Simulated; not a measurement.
# Computed properties of InAs

InAs:
```xyz
2
Lattice="0.0000 3.0539 3.0539 3.0539 0.0000 3.0539 3.0539 3.0539 0.0000" Properties=species:S:1:pos:R:3 pbc="T T T"
In     1.5270     1.5270     1.5270
As     0.0000     0.0000     0.0000
```

Space group F-43m (No. 216), zinc blende; conventional cell a = 6.1078 Å, b = 6.1078 Å, c = 6.1078 Å, α = 90.00°, β = 90.00°, γ = 90.00°.

Method: r²SCAN in a plane-wave PAW code. Geometry: relaxed at this level of theory. Other levels are named where they apply.

**Cell and energy**

```
Property              Value
---------------  ----------
Volume per atom    28.48 Å³
Density          5.53 g/cm³
```

**Electronic structure**

```
Quantity                                 Value
----------------------------  ----------------
Band gap                      0.08 eV (direct)
Valence-band maximum                      at Γ
Conduction-band minimum                   at Γ
HSE06 gap on the r²SCAN cell           0.36 eV
Gap with spin–orbit coupling   none (metallic)
```

**Mechanics**

```
Item                                                                          Result
--------------------------------------------  --------------------------------------
Bulk modulus (Birch–Murnaghan fit)                                          57.2 GPa
Pressure derivative B′                                                           4.8
Elastic constants (relaxed ions, GPa)             C11 = 83.0, C12 = 45.1, C44 = 37.9
Mechanical stability                          stable (all eigenvalues of C positive)
Hill bulk and shear moduli                                         57.8 and 28.7 GPa
Young's modulus                                                             73.9 GPa
Poisson's ratio                                                                 0.29
Debye temperature from the elastic constants                                   248 K
```

**Phonons**

```
Property                                                                  Result
--------------------------------------------------  ----------------------------
Highest zone-centre frequency (without LO–TO term)                      26.1 meV
Zone-centre stability                                     no imaginary mode at Γ
Dynamical stability on the path                     stable (no imaginary branch)
Zero-point energy                                                  27.0 meV/atom
Vibrational entropy at 300 K                             38.6 J/(K·mol of atoms)
```

**Charges**

```
Quantity                     Result
-------------  --------------------
Bader charges  In +0.84, As -0.84 e
```

Measured values beside these (the calculation is for a static lattice, so differences also hold thermal and zero-point effects unless the basis says static lattice):

```tsv
quantity	measured	r²SCAN	basis and source
gap (eV)	0.44	0.08 (0.00 with spin–orbit coupling); HSE06 0.36	E0, Γ; static lattice; as given in arXiv:2302.06325
a (Å)	6.047	6.108	static lattice; 0 K; static lattice: zero-point anharmonic expansion removed; as given in Daniel Mejia-Rodriguez, S. B. Trickey, Physical review. B. (2018), arXiv:1807.09216
B₀ (GPa)	58.6	57.2	static lattice; 0 K; 0 K value with the zero-point phonon effect removed; as given in Daniel Mejia-Rodriguez, S. B. Trickey, Physical review. B. (2018), arXiv:1807.09216
G_Hill (GPa)	29.5	28.7	temperature not stated; as given in Cormac Toher, Corey Oses, Jose J. Plata et al., Physical Review Materials (2017), arXiv:1611.05714
C11 (GPa)	83.3	83.0	temperature not stated; as given in arXiv:1811.08464
C12 (GPa)	45.0	45.1	temperature not stated; as given in M. Råsander, M. A. Moram, The Journal of Chemical Physics (2015), arXiv:1505.02379
C44 (GPa)	39.6	37.9	temperature not stated; as given in arXiv:1811.08464
ω_TO (cm⁻¹)	217	210	room temperature; as given in arXiv:1704.04770
```

Symmetry was held in the r²SCAN relaxation. Spin–orbit coupling is left out wherever it is not named.

Potentials: the earlier of the program's two PAW sets. The files were generated under PBE; for other functionals the program regenerates the frozen cores, and for LDA and PBEsol the local potential too.
